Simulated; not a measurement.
Question: Sr$_{3}$SbN (anti-perovskite, Pm-3m) is relaxed with r²SCAN (plane waves, PAW). What lattice parameters of the conventional cell result?

Answer: a = 5.186 Å.

Question: Is it a metal or does it have a gap at this level?

Answer: A gap of 0.57 eV, direct.

Measured, for comparison: gap (eV) 1.15 [temperature not stated; phase assumed; as given in arXiv:2404.16494] against 0.57 (0.53 with spin–orbit coupling); HSE06 0.98. The calculation is for a static lattice.

The workflow started from a Materials Project entry (that database holds measured and hypothetical structures alike); the Crystallography Open Database copy checked does not list it. Whether it is the stable phase at ambient conditions was not checked. The cell was relaxed with r²SCAN under the symmetry of its start; its stability against distortions is not shown here. Spin–orbit coupling is left out wherever it is not named.

Potentials: the later of the program's two PAW sets.
